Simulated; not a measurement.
In the unnamed program at the PBEsol level (PAW), Cs in the bcc (W type) structure (Im-3m) relaxes to a = 6.012 Å. Cs has 8 nearest neighbours from 5.21 Å (cubic).

Electronic character: metallic (no gap). Gap from PBEsol with spin–orbit coupling: none (metallic).

The bulk modulus is 20 kbar. The relaxed-ion elastic constants in GPa are C11 = 2.3, C12 = 1.9, C44 = 1.6. The elastic constants imply a Debye temperature near 42.3 K. The phonon dispersion is stable (no imaginary branch).

Measured, for comparison: a (Å) 6.039 [static lattice; 0 K; as given in Gábor I. Csonka, John P. Perdew, Adrienn Ruzsinszky et al., Physical Review B (2009), arXiv:0903.4037] against 6.012; B₀ (GPa) 2.1 [static lattice; 0 K; as given in H. Levämäki, M. P. J. Punkkinen, K. Kokko et al., Physical Review B (2014), arXiv:1402.3671] against 2.0; C11 (GPa) 2.6 [temperature not stated; as given in arXiv:1601.06701] against 2.3. The calculation is for a static lattice.

Symmetry was held in the PBEsol relaxation. As this level gives no gap, shear constants depend on the k-mesh and smearing (Fermi–Dirac, 0.1 eV here). As this level gives no gap, phonon frequencies hold no LO–TO term and depend on the k-mesh and smearing (Fermi–Dirac, 0.1 eV here). Scalar-relativistic: spin–orbit coupling is off unless named, which matters more the heavier the elements.

Potentials: the earlier of the program's two PAW sets. The files were generated under PBE; for other functionals the program regenerates the frozen cores, and for LDA and PBEsol the local potential too.
